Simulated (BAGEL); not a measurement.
# HF/3-21G (density fitting with qzvpp-jkfit) run of PF3 (SMILES FP(F)F)

What is the vertical electron affinity of PF3 at HF/3-21G (density fitting with qzvpp-jkfit)? 

The results are computed with BAGEL 1.2.2.

8 further runs of the same task are left out: 2 that didn't finish, 6 set aside as unsound or not needed.

**The experiment to reproduce.**

NIST CCCBDB quotes, for the gas: dipole moment 1.03 D.

The runs below are set against these values where they give the same quantity.

## 1. The structure to begin with

The species is PF3 (4 atoms), meant as a singlet with charge 0. SMILES: `FP(F)F`. The shape is that of a PBE0-D4/def2-TZVP optimisation.

Bond lengths: F1–P2 1.572 Å, P2–F3 1.572 Å, P2–F4 1.572 Å. Angles: F1–P2–F3 97.6°, F1–P2–F4 97.6°, F3–P2–F4 97.6°.

## 2. The energy at HF/3-21G (density fitting with qzvpp-jkfit)

Contents of calc.json:

```json
{ "bagel": [

{
  "title": "molecule",
  "basis": "3-21g",
  "df_basis": "qzvpp-jkfit",
  "angstrom": true,
  "geometry": [
    { "atom": "F", "xyz": [       0.834400,      -0.663200,       0.874500 ] },
    { "atom": "P", "xyz": [      -0.297500,       0.314600,       0.392300 ] },
    { "atom": "F", "xyz": [      -1.061900,      -0.696500,      -0.536900 ] },
    { "atom": "F", "xyz": [       0.525000,       1.045200,      -0.730000 ] }
  ]
},

{ "title": "hf" },

{ "title": "print", "file": "orbitals.molden", "orbitals": true }

]}
```

The run is started by

```
BAGEL_NUM_THREADS=1 BAGEL calc.json > calc.out
```

Standard output:

```text
* using 1 threads per process

  ===============================================================
  ===============================================================

  *** Geometry ***

  { "atom" : "F", "xyz" : [      1.576787,     -1.253266,      1.652565 ] },
  { "atom" : "P", "xyz" : [     -0.562194,      0.594508,      0.741340 ] },
  { "atom" : "F", "xyz" : [     -2.006700,     -1.316194,     -1.014594 ] },
  { "atom" : "F", "xyz" : [      0.992106,      1.975142,     -1.379500 ] },

  Number of auxiliary basis functions:      359

  Since a DF basis is specified, we compute 2- and 3-index integrals:
    o Being stored without compression. Storage requirement is 0.005 GB

  Number of basis functions:       40
  Number of electrons      :       42

    * METHOD: MOLECULE                             0.11

  *** RHF ***

  === Nuclear Repulsion ===
   190.7620925007

      * DIIS with orbital gradients will be used.

  === RHF iteration (3-21g) ===
      0       -635.59833940          0.03504195           0.03
      1       -635.72490031          0.02025496           0.03
      2       -635.76983980          0.00132460           0.03
      3       -635.77070805          0.00032031           0.03
      4       -635.77076354          0.00005267           0.03
      5       -635.77076454          0.00000809           0.02
      6       -635.77076457          0.00000140           0.02
      7       -635.77076457          0.00000036           0.02
      8       -635.77076457          0.00000010           0.02
      9       -635.77076457          0.00000004           0.02
     10       -635.77076457          0.00000001           0.02
     11       -635.77076457          0.00000000           0.02
    * SCF iteration converged.

    * Permanent dipole moment:
           (    0.435614,    -0.460713,    -0.574591) a.u.

    * METHOD: HF                                   0.38

    * METHOD: PRINT                                0.00

  ===============================================================
```

Wall time 0.75 s (1 thread of Intel Xeon Platinum 8259CL at 2.50GHz (Skylake/Cascade Lake), shared host); peak memory 0.081 GiB.

## 3. The doublet anion at the same level

Contents of calc.json:

```json
{ "bagel": [

{
  "title": "molecule",
  "basis": "3-21g",
  "df_basis": "qzvpp-jkfit",
  "angstrom": true,
  "geometry": [
    { "atom": "F", "xyz": [    0.834400,   -0.663200,    0.874500 ] },
    { "atom": "P", "xyz": [   -0.297500,    0.314600,    0.392300 ] },
    { "atom": "F", "xyz": [   -1.061900,   -0.696500,   -0.536900 ] },
    { "atom": "F", "xyz": [    0.525000,    1.045200,   -0.730000 ] }
  ]
},
{ "title": "uhf", "charge": -1, "nopen": 1 },
{ "title": "print", "file": "orbitals.molden", "orbitals": true }

]}
```

The run is started by

```
BAGEL_NUM_THREADS=1 BAGEL calc.json > calc.out
```

Standard output:

```text
* using 1 threads per process

  ===============================================================
  ===============================================================

  *** Geometry ***

  { "atom" : "F", "xyz" : [      1.576787,     -1.253266,      1.652565 ] },
  { "atom" : "P", "xyz" : [     -0.562194,      0.594508,      0.741340 ] },
  { "atom" : "F", "xyz" : [     -2.006700,     -1.316194,     -1.014594 ] },
  { "atom" : "F", "xyz" : [      0.992106,      1.975142,     -1.379500 ] },

  Number of auxiliary basis functions:      359

  Since a DF basis is specified, we compute 2- and 3-index integrals:
    o Being stored without compression. Storage requirement is 0.005 GB

  Number of basis functions:       40
  Number of electrons      :       42

    * METHOD: MOLECULE                             0.16

  *** Open-shell HF ***

  === Nuclear Repulsion ===
   190.7620925007

      * DIIS with orbital gradients will be used.

  === UHF iteration (3-21g) ===
      0       -635.45947429          0.06944606           0.07
      1       -635.58312837          0.03677603           0.07
      2       -635.61271474          0.01839678           0.07
      3       -635.62257877          0.00080112           0.07
      4       -635.62270586          0.00013489           0.07
      5       -635.62271210          0.00005438           0.07
      6       -635.62271347          0.00001090           0.07
      7       -635.62271411          0.00000541           0.07
      8       -635.62271443          0.00000449           0.07
      9       -635.62271456          0.00000438           0.07
     10       -635.62271462          0.00000433           0.05
     11       -635.62271467          0.00000433           0.08
     12       -635.62271468          0.00000433           0.08
     13       -635.62271476          0.00000433           0.07
     14       -635.62271478          0.00000434           0.08
     15       -635.62271474          0.00000433           0.07
     16       -635.62271466          0.00000435           0.07
     17       -635.62271518          0.00000424           0.08
     18       -635.62271934          0.00001115           0.09
     19       -635.62271945          0.00001209           0.08
     20       -635.62272060          0.00001428           0.08
     21       -635.62272113          0.00001325           0.09
     22       -635.62272140          0.00000451           0.09
     23       -635.62272287          0.00000815           0.07
     24       -635.62272314          0.00000201           0.05
     25       -635.62272405          0.00001499           0.05
     26       -635.62272402          0.00002103           0.05
     27       -635.62272399          0.00000154           0.05
     28       -635.62272408          0.00000134           0.05
     29       -635.62272411          0.00000109           0.05
     30       -635.62272412          0.00000014           0.05
     31       -635.62272412          0.00000008           0.05
     32       -635.62272412          0.00000005           0.05
     33       -635.62272412          0.00000002           0.05
     34       -635.62272412          0.00000001           0.08
     35       -635.62272412          0.00000001           0.08
    * SCF iteration converged.

    * S^2 (UHF) is 0.7551

    * Permanent dipole moment:
           (   -0.047319,     0.066848,     0.215103) a.u.

    * METHOD: UHF                                  2.55

    * METHOD: PRINT                                0.01

  ===============================================================
```

Wall time 3.3 s (1 thread of Intel Xeon Platinum 8259CL at 2.50GHz (Skylake/Cascade Lake), shared host); peak memory 0.081 GiB.

## 4. What came out

At HF/3-21G (density fitting with qzvpp-jkfit):

```
                                         quantity          value
                        singlet PF3: total energy  -635.77076 Eh
                       singlet PF3: dipole moment         2.17 D
                         singlet PF3: HOMO energy      -12.76 eV
                         singlet PF3: LUMO energy        4.45 eV
                       singlet PF3: HOMO–LUMO gap       17.21 eV
                      doublet anion: total energy  -635.62272 Eh
                              doublet anion: ⟨S²⟩          0.755
vertical electron affinity (to the doublet anion)      -4.028 eV
```

The anion lies 4.03 eV (93 kcal/mol) above the neutral: the electron isn't bound at this level, and such a value depends on the basis. Without diffuse functions anions come out too high. Hartree–Fock misses the correlation that binds many anions. At HF/3-21G: The measured dipole moment is 1.03 D (NIST CCCBDB); the computed value is 1.14 D (111 %) too high.
